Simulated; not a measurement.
### Question
HgTe (zinc blende, F-43m) is relaxed with the unnamed program at the LDA level (PAW). What lattice parameters of the conventional cell result?

### Answer
a = 6.435 Å.

### Question
Is it a metal or does it have a gap at this level?

### Answer
No gap at this level.

Measured, for comparison: a (Å) 6.460 [room temperature; as given in R. J. Cava, Huiwen Ji, M. K. Fuccillo et al., Journal of Materials Chemistry C (2013), arXiv:1302.1059] against 6.435. The calculation is for a static lattice.

The cell was relaxed with LDA under the symmetry of its start; of distortions, only those at the zone centre were tested. Scalar-relativistic: spin–orbit coupling is off unless named, which matters more the heavier the elements.

Potentials: the later of the program's two PAW sets.
